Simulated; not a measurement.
MgTe (zinc blende, space group No. 216) is relaxed with PBE in a plane-wave PAW code. What lattice parameters of the conventional cell result?

a = 6.509 Å.

Is it a metal or does it have a gap at this level?

A gap of 2.33 eV, direct.

Measured, for comparison: gap (eV) 3.67 [0 K or low temperature; 2 K; as given in arXiv:1206.3780] against 2.33 (no spin–orbit coupling). The calculation is for a static lattice.

Space group F-43m (zinc blende). Symmetry was held in the PBE relaxation. Spin–orbit coupling is left out wherever it is not named.

Potentials: the earlier of the program's two PAW sets.
